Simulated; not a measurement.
# P2 (triplet): one geometry, many settings at distance P1–P2 = 1.867 Å

What do other methods and options give for P2 (triplet) at this geometry, and how long do they take?

Computed with an electronic-structure code, Gaussian basis. Level: the settings change from run to run.

33 further runs of the same task are left out: 10 for a known fault of the program, 23 that didn't finish.

**1. What is computed**

The geometry derives from a PBE0/def2-TZVP stationary point (not a proven minimum). One bond is set to the value named and the two fragments are kept rigid.

2 atoms, charge 0, spin multiplicity 3.

Atoms are counted from 1 here; the program's logs count them from 0.

Bond lengths: P1–P2 1.867 Å.

Geometry (Å):

| atom | x (Å) | y (Å) | z (Å) |
| --- | --- | --- | --- |
| P1 | 0.0000 | 0.0000 | 0.0000 |
| P2 | 0.0000 | 0.0000 | 1.8670 |

**2. HF/cc-pVDZ**

Contents of in.yaml:

```yaml
crystal:
  periodic: [false, false, false]
  atoms:
    - {symbol: P, position_ang: [0.000000, 0.000000, 0.000000]}
    - {symbol: P, position_ang: [0.000000, 0.000000, 1.867000]}
basis:
  gaussian: {orbitals: cc-pVDZ}
magnetization: {spin_polarized: true, initial_magnetization: 2}
hamiltonian: {xc: hf}
scf: {lower_state_search: light}
output: {orbitals: {seedname: orbitals}}
```

Launch:

```bash
$ dft run in.yaml --threads 1 --pin off --events-out ev --progress --plain --max-ram 2393MiB
```

Output:

```text
Functional definition: HF
  name "HF"
  cite "Fock, Z. Phys. 61, 126 (1930) doi:10.1007/BF01340294"
  parent pbe
  exchange = exact_x
  correlation = 0
386 factors; integrals over basis functions are off by at most 9.3e-4 eV
mean field evaluation 1: about -18539.6311 eV, gradient 5.8e0 eV
mean field evaluation 2: about -18539.9339 eV, gradient 6.0e0 eV
mean field evaluation 4: about -18540.3993 eV, gradient 5.3e-1 eV
mean field evaluation 8: about -18540.4075 eV, gradient 1.1e-2 eV
mean field evaluation 16: about -18540.5038 eV, gradient 8.3e-1 eV
mean field evaluation 32: about -18541.5982 eV, gradient 1.6e-3 eV
mean field evaluation 64: about -18540.8128 eV, gradient 1.3e-1 eV
mean field evaluation 96: about -18541.5953 eV, gradient 8.5e-2 eV
mean field evaluation 128: about -18531.6905 eV, gradient 1.3e1 eV
mean field evaluation 160: about -18541.5652 eV, gradient 4.9e-1 eV
mean field evaluation 192: about -18541.5981 eV, gradient 1.9e-2 eV
mean field evaluation 224: about -18540.4075 eV, gradient 2.5e-4 eV
mean field -18541.59846335 eV, -681.3911755813 hartree, gradient 7.5e-6 eV, S^2 2.046894; 9 other end points of the search recorded, 0 dependent functions left out
reference -18541.59846335 eV, -681.3911755813 hartree; 16, 14 occupied and 20, 22 virtual orbitals, 386 factors
Total energy: -18541.59846335 eV, -681.3911755813 hartree
```

Wall time 1.1 s (1 thread of Arm Neoverse V1, shared host).

From the report: ⟨S²⟩ of the determinant 2.047 (pure triplet: 2.00).

**3. NEVPT2(6,5)/cc-pVDZ**

Contents of in.yaml:

```yaml
crystal:
  periodic: [false, false, false]
  atoms:
    - {symbol: P, position_ang: [0.000000, 0.000000, 0.000000]}
    - {symbol: P, position_ang: [0.000000, 0.000000, 1.867000]}
basis:
  gaussian: {orbitals: cc-pVDZ}
magnetization: {spin_polarized: false, initial_magnetization: 2}
correlation: {method: sc_nevpt2, electrons: valence, active_space: {window: {electrons: 6, orbitals: 5}, states: [{multiplicity: 3, weights: [1, 1, 1, 1]}]}}
```

Launched as before.

Output:

```text
Functional definition: HF
  name "HF"
  cite "Fock, Z. Phys. 61, 126 (1930) doi:10.1007/BF01340294"
  parent pbe
  exchange = exact_x
  correlation = 0
657 factors; integrals over basis functions are off by at most 9.3e-8 eV
mean field evaluation 1: about -18539.5872 eV, gradient 5.1e0 eV
mean field evaluation 2: about -18539.8902 eV, gradient 5.5e0 eV
mean field evaluation 4: about -18540.1076 eV, gradient 4.2e-1 eV
mean field evaluation 8: about -18540.1110 eV, gradient 1.3e-2 eV
mean field evaluation 16: about -18540.2548 eV, gradient 9.9e-1 eV
mean field evaluation 32: about -18541.3647 eV, gradient 5.1e-5 eV
mean field evaluation 64: about -18540.6466 eV, gradient 2.9e-6 eV
mean field evaluation 96: about -18540.7314 eV, gradient 2.5e0 eV
mean field evaluation 128: about -18541.3638 eV, gradient 4.0e-1 eV
mean field evaluation 160: about -18541.3647 eV, gradient 2.9e-6 eV
mean field -18541.36465786 eV, -681.3825833878 hartree, gradient 2.6e-7 eV, S^2 2.000000; 14 other end points of the search recorded, 0 dependent functions left out
reference -18541.36465786 eV, -681.3825833878 hartree; 16, 14 occupied and 20, 22 virtual orbitals, 657 factors
state -18542.26974951 eV, -681.4158448928 hartree
state -18541.36611869 eV, -681.3826370726 hartree
state -18541.36606079 eV, -681.3826349447 hartree
state -18540.87962363 eV, -681.3647587088 hartree
state -18542.26974951 eV, -681.4158448928 hartree; corrected -18546.81203998 eV, -681.5827709885 hartree
state -18541.36611869 eV, -681.3826370726 hartree; corrected -18546.03740765 eV, -681.5543037756 hartree
state -18541.36606079 eV, -681.3826349447 hartree; corrected -18546.03763223 eV, -681.5543120285 hartree
state -18540.87962363 eV, -681.3647587088 hartree; corrected -18545.99380428 eV, -681.5527013814 hartree
Total energy: -18546.22022104 eV, -681.5610220435 hartree
```

Wall time 1.9 s (1 thread of Arm Neoverse V1, shared host).

From the report: 12 determinants; active occupations (of the averaged states) 1.75, 1.59, 1.57, 0.67, 0.43.

**4. MRCISD+Q(relaxed)(6,5)/6-31G**

Contents of in.yaml:

```yaml
crystal:
  periodic: [false, false, false]
  atoms:
    - {symbol: P, position_ang: [0.000000, 0.000000, 0.000000]}
    - {symbol: P, position_ang: [0.000000, 0.000000, 1.867000]}
basis:
  gaussian: {orbitals: 6-31G}
magnetization: {spin_polarized: false, initial_magnetization: 2}
correlation: {method: fic_mrcisd_q_relaxed, electrons: all, active_space: {window: {electrons: 6, orbitals: 5}, states: [{multiplicity: 3, weights: [1, 1, 1]}, {multiplicity: 5, weights: [1]}], root: 0}}
```

Same command.

Output:

```text
Functional definition: HF
  name "HF"
  cite "Fock, Z. Phys. 61, 126 (1930) doi:10.1007/BF01340294"
  parent pbe
  exchange = exact_x
  correlation = 0
490 factors; integrals over basis functions are off by at most 2.7e-8 eV
mean field evaluation 1: about -18537.1694 eV, gradient 5.4e0 eV
mean field evaluation 2: about -18537.1752 eV, gradient 5.4e0 eV
mean field evaluation 4: about -18537.3771 eV, gradient 2.5e-1 eV
mean field evaluation 8: about -18537.3777 eV, gradient 2.3e-6 eV
mean field evaluation 16: about -18537.9302 eV, gradient 1.4e0 eV
mean field evaluation 32: about -18538.0149 eV, gradient 4.8e0 eV
mean field evaluation 64: about -18537.9150 eV, gradient 1.9e0 eV
mean field evaluation 96: about -18537.3777 eV, gradient 5.0e-4 eV
mean field -18538.34195077 eV, -681.2715009514 hartree, gradient 2.1e-6 eV, S^2 2.000000; 16 other end points of the search recorded, 0 dependent functions left out
reference -18538.34195077 eV, -681.2715009514 hartree; 16, 14 occupied and 10, 12 virtual orbitals, 490 factors
state -18539.54724010 eV, -681.3157945171 hartree
state -18538.55764996 eV, -681.2794277502 hartree
state -18538.55764996 eV, -681.2794277502 hartree
contracted CI cycle   1: correlation 0.00000000 eV, 0.0000000000 hartree, residual 1.13e1 eV
contracted CI cycle   2: correlation -1.85642182 eV, -0.0682222435 hartree, residual 2.10e0 eV
contracted CI cycle   3: correlation -1.94777172 eV, -0.0715792903 hartree, residual 5.12e-1 eV
contracted CI cycle   4: correlation -1.95448257 eV, -0.0718259095 hartree, residual 1.66e-1 eV
contracted CI cycle   5: correlation -1.95506665 eV, -0.0718473742 hartree, residual 6.76e-2 eV
contracted CI cycle   6: correlation -1.95516671 eV, -0.0718510512 hartree, residual 2.54e-2 eV
contracted CI cycle   7: correlation -1.95518180 eV, -0.0718516061 hartree, residual 8.14e-3 eV
contracted CI cycle   8: correlation -1.95518333 eV, -0.0718516623 hartree, residual 2.68e-3 eV
state -18539.54724010 eV, -681.3157945171 hartree; corrected -18541.60134507 eV, -681.3912814824 hartree
contracted CI cycle   1: correlation 0.00000000 eV, 0.0000000000 hartree, residual 1.13e1 eV
contracted CI cycle   2: correlation -1.83990226 eV, -0.0676151608 hartree, residual 2.09e0 eV
contracted CI cycle   3: correlation -1.94378813 eV, -0.0714328961 hartree, residual 5.68e-1 eV
contracted CI cycle   4: correlation -1.95158765 eV, -0.0717195232 hartree, residual 1.85e-1 eV
contracted CI cycle   5: correlation -1.95230425 eV, -0.0717458578 hartree, residual 7.69e-2 eV
contracted CI cycle   6: correlation -1.95245436 eV, -0.0717513742 hartree, residual 3.16e-2 eV
contracted CI cycle   7: correlation -1.95248036 eV, -0.0717523297 hartree, residual 1.06e-2 eV
contracted CI cycle   8: correlation -1.95248266 eV, -0.0717524142 hartree, residual 3.21e-3 eV
contracted CI cycle   9: correlation -1.95248285 eV, -0.0717524214 hartree, residual 8.36e-4 eV
contracted CI cycle   1: correlation -0.00000000 eV, -0.0000000000 hartree, residual 1.13e1 eV
contracted CI cycle   2: correlation -1.83990226 eV, -0.0676151608 hartree, residual 2.09e0 eV
contracted CI cycle   3: correlation -1.94039761 eV, -0.0713082970 hartree, residual 7.03e-1 eV
contracted CI cycle   4: correlation -1.95132212 eV, -0.0717097653 hartree, residual 2.40e-1 eV
contracted CI cycle   5: correlation -1.95225636 eV, -0.0717440980 hartree, residual 8.58e-2 eV
contracted CI cycle   6: correlation -1.95244584 eV, -0.0717510612 hartree, residual 3.62e-2 eV
contracted CI cycle   7: correlation -1.95247970 eV, -0.0717523056 hartree, residual 1.26e-2 eV
contracted CI cycle   8: correlation -1.95248263 eV, -0.0717524131 hartree, residual 3.69e-3 eV
contracted CI cycle   9: correlation -1.95248285 eV, -0.0717524211 hartree, residual 1.01e-3 eV
state -18538.55764996 eV, -681.2794277502 hartree; corrected -18540.60916871 eV, -681.3548196737 hartree
state -18538.55764996 eV, -681.2794277502 hartree; corrected -18540.60916871 eV, -681.3548196737 hartree
state -18536.73243699 eV, -681.2123524109 hartree
contracted CI cycle   1: correlation 0.00000000 eV, 0.0000000000 hartree, residual 1.07e1 eV
contracted CI cycle   2: correlation -1.62432594 eV, -0.0596928772 hartree, residual 2.36e0 eV
contracted CI cycle   3: correlation -1.67799898 eV, -0.0616653252 hartree, residual 5.19e-1 eV
contracted CI cycle   4: correlation -1.68113405 eV, -0.0617805369 hartree, residual 1.09e-1 eV
contracted CI cycle   5: correlation -1.68140306 eV, -0.0617904226 hartree, residual 4.09e-2 eV
contracted CI cycle   6: correlation -1.68143633 eV, -0.0617916454 hartree, residual 1.40e-2 eV
contracted CI cycle   7: correlation -1.68143898 eV, -0.0617917428 hartree, residual 3.01e-3 eV
contracted CI cycle   8: correlation -1.68143915 eV, -0.0617917490 hartree, residual 8.65e-4 eV
state -18536.73243699 eV, -681.2123524109 hartree; corrected -18538.49015954 eV, -681.2769475231 hartree
state -18539.51083549 eV, -681.3144566723 hartree
state -18538.51821052 eV, -681.2779783776 hartree
state -18538.51821052 eV, -681.2779783776 hartree
contracted CI cycle   1: correlation 0.00000000 eV, 0.0000000000 hartree, residual 1.14e1 eV
contracted CI cycle   2: correlation -1.86925129 eV, -0.0686937179 hartree, residual 2.34e0 eV
contracted CI cycle   3: correlation -1.97793013 eV, -0.0726875917 hartree, residual 6.32e-1 eV
contracted CI cycle   4: correlation -1.98807014 eV, -0.0730602299 hartree, residual 2.10e-1 eV
contracted CI cycle   5: correlation -1.98920537 eV, -0.0731019491 hartree, residual 7.97e-2 eV
contracted CI cycle   6: correlation -1.98933324 eV, -0.0731066481 hartree, residual 2.28e-2 eV
contracted CI cycle   7: correlation -1.98934489 eV, -0.0731070764 hartree, residual 7.27e-3 eV
contracted CI cycle   8: correlation -1.98934611 eV, -0.0731071209 hartree, residual 2.64e-3 eV
state -18539.51083549 eV, -681.3144566723 hartree; corrected -18541.60428334 eV, -681.3913894621 hartree
contracted CI cycle   1: correlation 0.00000000 eV, 0.0000000000 hartree, residual 1.14e1 eV
contracted CI cycle   2: correlation -1.86144015 eV, -0.0684066638 hartree, residual 2.34e0 eV
contracted CI cycle   3: correlation -1.97805529 eV, -0.0726921912 hartree, residual 6.51e-1 eV
contracted CI cycle   4: correlation -1.98900689 eV, -0.0730946551 hartree, residual 2.26e-1 eV
contracted CI cycle   5: correlation -1.99027770 eV, -0.0731413566 hartree, residual 8.76e-2 eV
contracted CI cycle   6: correlation -1.99044875 eV, -0.0731476425 hartree, residual 2.77e-2 eV
contracted CI cycle   7: correlation -1.99046860 eV, -0.0731483718 hartree, residual 1.05e-2 eV
contracted CI cycle   8: correlation -1.99047104 eV, -0.0731484614 hartree, residual 3.69e-3 eV
contracted CI cycle   9: correlation -1.99047133 eV, -0.0731484722 hartree, residual 1.15e-3 eV
contracted CI cycle   1: correlation 0.00000000 eV, 0.0000000000 hartree, residual 1.14e1 eV
contracted CI cycle   2: correlation -1.86144015 eV, -0.0684066638 hartree, residual 2.34e0 eV
contracted CI cycle   3: correlation -1.97345323 eV, -0.0725230687 hartree, residual 7.65e-1 eV
contracted CI cycle   4: correlation -1.98829110 eV, -0.0730683501 hartree, residual 3.25e-1 eV
contracted CI cycle   5: correlation -1.99019620 eV, -0.0731383613 hartree, residual 1.05e-1 eV
contracted CI cycle   6: correlation -1.99043906 eV, -0.0731472861 hartree, residual 3.28e-2 eV
contracted CI cycle   7: correlation -1.99046741 eV, -0.0731483281 hartree, residual 1.44e-2 eV
contracted CI cycle   8: correlation -1.99047095 eV, -0.0731484582 hartree, residual 4.50e-3 eV
contracted CI cycle   9: correlation -1.99047132 eV, -0.0731484717 hartree, residual 1.32e-3 eV
state -18538.51821052 eV, -681.2779783776 hartree; corrected -18540.61331418 eV, -681.3549720170 hartree
state -18538.51821052 eV, -681.2779783776 hartree; corrected -18540.61331418 eV, -681.3549720170 hartree
state -18536.73226899 eV, -681.2123462369 hartree
contracted CI cycle   1: correlation 0.00000000 eV, 0.0000000000 hartree, residual 1.07e1 eV
contracted CI cycle   2: correlation -1.59881151 eV, -0.0587552391 hartree, residual 2.55e0 eV
contracted CI cycle   3: correlation -1.67424033 eV, -0.0615271974 hartree, residual 6.40e-1 eV
contracted CI cycle   4: correlation -1.68062006 eV, -0.0617616481 hartree, residual 2.05e-1 eV
contracted CI cycle   5: correlation -1.68138700 eV, -0.0617898325 hartree, residual 7.09e-2 eV
contracted CI cycle   6: correlation -1.68147106 eV, -0.0617929218 hartree, residual 2.10e-2 eV
contracted CI cycle   7: correlation -1.68147999 eV, -0.0617932499 hartree, residual 7.53e-3 eV
contracted CI cycle   8: correlation -1.68148140 eV, -0.0617933018 hartree, residual 3.28e-3 eV
contracted CI cycle   9: correlation -1.68148158 eV, -0.0617933083 hartree, residual 1.03e-3 eV
state -18536.73226899 eV, -681.2123462369 hartree; corrected -18538.49001006 eV, -681.2769420298 hartree
state -18539.51083549 eV, -681.3144566723 hartree; corrected -18541.60428334 eV, -681.3913894621 hartree
state -18538.51821052 eV, -681.2779783776 hartree; corrected -18540.61331418 eV, -681.3549720170 hartree
state -18538.51821052 eV, -681.2779783776 hartree; corrected -18540.61331418 eV, -681.3549720170 hartree
state -18536.73226899 eV, -681.2123462369 hartree; corrected -18538.49001006 eV, -681.2769420298 hartree
WARN: the results are in doubt because another end's mean lies 0.029 eV lower, and its corrected mean 0.003 eV higher
Total energy: -18541.60428334 eV, -681.3913894621 hartree
In doubt: another end's mean lies 0.029 eV lower, and its corrected mean 0.003 eV higher
```

Wall time 3.6 s (1 thread of Arm Neoverse V1, shared host).

From the report: 12 determinants; active occupations (of the averaged states) 2.00, 1.34, 1.34, 0.67, 0.67. Mind the lines of doubt at the end of the log.

**5. NEVPT4(SD)(2,7)/6-31G**

Contents of in.yaml:

```yaml
crystal:
  periodic: [false, false, false]
  atoms:
    - {symbol: P, position_ang: [0.000000, 0.000000, 0.000000]}
    - {symbol: P, position_ang: [0.000000, 0.000000, 1.867000]}
basis:
  gaussian: {orbitals: 6-31G}
magnetization: {spin_polarized: false, initial_magnetization: 2}
correlation: {method: fic_nevpt4_sd, electrons: outside_noble_gas, active_space: {window: {electrons: 2, orbitals: 7}, states: [{multiplicity: 3, weights: [0.5, 1, 1, 1]}]}}
scf: {lower_state_search: light}
```

Launched as before.

Output:

```text
Functional definition: HF
  name "HF"
  cite "Fock, Z. Phys. 61, 126 (1930) doi:10.1007/BF01340294"
  parent pbe
  exchange = exact_x
  correlation = 0
490 factors; integrals over basis functions are off by at most 2.7e-8 eV
mean field evaluation 1: about -18537.1694 eV, gradient 5.4e0 eV
mean field evaluation 2: about -18537.1752 eV, gradient 5.4e0 eV
mean field evaluation 4: about -18537.3771 eV, gradient 2.5e-1 eV
mean field evaluation 8: about -18537.3777 eV, gradient 2.3e-6 eV
mean field evaluation 16: about -18537.9302 eV, gradient 1.4e0 eV
mean field evaluation 32: about -18538.0149 eV, gradient 4.8e0 eV
mean field evaluation 64: about -18537.9150 eV, gradient 1.9e0 eV
mean field evaluation 96: about -18537.3777 eV, gradient 5.0e-4 eV
mean field -18538.34195077 eV, -681.2715009514 hartree, gradient 2.1e-6 eV, S^2 2.000000; 16 other end points of the search recorded, 0 dependent functions left out
reference -18538.34195077 eV, -681.2715009514 hartree; 16, 14 occupied and 10, 12 virtual orbitals, 490 factors
state -18538.32234444 eV, -681.2707804321 hartree
state -18537.61927072 eV, -681.2449429494 hartree
state -18532.63515481 eV, -681.0617800682 hartree
state -18531.89985710 eV, -681.0347583756 hartree
state -18538.32234444 eV, -681.2707804321 hartree; corrected -18540.89716749 eV, -681.3654034337 hartree
state -18537.61927072 eV, -681.2449429494 hartree; corrected -18540.17557823 eV, -681.3388855176 hartree
state -18532.63515481 eV, -681.0617800682 hartree; corrected -18536.05248710 eV, -681.1873647133 hartree
state -18531.89985710 eV, -681.0347583756 hartree; corrected -18535.09974828 eV, -681.1523522076 hartree
Total energy: -18537.65039925 eV, -681.2460869015 hartree
```

Run time: 5.5 s. Hardware: 1 thread of Arm Neoverse V1, shared host.

From the report: 14 determinants; active occupations (of the averaged states) 0.72, 0.57, 0.43, 0.28, 0.00, 0.00, 0.00.

**6. NEVPT2(10,8)/6-31G**

Contents of in.yaml:

```yaml
crystal:
  periodic: [false, false, false]
  atoms:
    - {symbol: P, position_ang: [0.000000, 0.000000, 0.000000]}
    - {symbol: P, position_ang: [0.000000, 0.000000, 1.867000]}
basis:
  gaussian: {orbitals: 6-31G}
magnetization: {spin_polarized: false, initial_magnetization: 2}
correlation: {method: sc_nevpt2, electrons: outside_noble_gas, active_space: {window: {electrons: 10, orbitals: 8}, states: [{multiplicity: 3, weights: [0.5, 1, 1]}], root: 1}}
```

Same command.

Output:

```text
Functional definition: HF
  name "HF"
  cite "Fock, Z. Phys. 61, 126 (1930) doi:10.1007/BF01340294"
  parent pbe
  exchange = exact_x
  correlation = 0
490 factors; integrals over basis functions are off by at most 2.7e-8 eV
mean field evaluation 1: about -18537.1694 eV, gradient 5.4e0 eV
mean field evaluation 2: about -18537.1752 eV, gradient 5.4e0 eV
mean field evaluation 4: about -18537.3771 eV, gradient 2.5e-1 eV
mean field evaluation 8: about -18537.3777 eV, gradient 2.3e-6 eV
mean field evaluation 16: about -18537.9302 eV, gradient 1.4e0 eV
mean field evaluation 32: about -18538.0149 eV, gradient 4.8e0 eV
mean field evaluation 64: about -18537.9150 eV, gradient 1.9e0 eV
mean field evaluation 96: about -18537.3777 eV, gradient 5.0e-4 eV
mean field -18538.34195077 eV, -681.2715009514 hartree, gradient 2.1e-6 eV, S^2 2.000000; 16 other end points of the search recorded, 0 dependent functions left out
reference -18538.34195077 eV, -681.2715009514 hartree; 16, 14 occupied and 10, 12 virtual orbitals, 490 factors
state -18540.25099850 eV, -681.3416571614 hartree
state -18539.59297382 eV, -681.3174752003 hartree
state -18539.59297382 eV, -681.3174752003 hartree
state -18540.25099850 eV, -681.3416571614 hartree; corrected -18541.09478528 eV, -681.3726657537 hartree
state -18539.59297382 eV, -681.3174752003 hartree; corrected -18540.47297002 eV, -681.3498144642 hartree
state -18539.59297382 eV, -681.3174752003 hartree; corrected -18540.47297002 eV, -681.3498144642 hartree
Total energy: -18540.47297002 eV, -681.3498144642 hartree
```

Wall time 3.3 s (1 thread of Arm Neoverse V1, shared host).

From the report: 396 determinants; active occupations (of the averaged states) 1.99, 1.96, 1.83, 1.83, 1.21, 0.57, 0.57, 0.03.

[end of part 1 of 2]
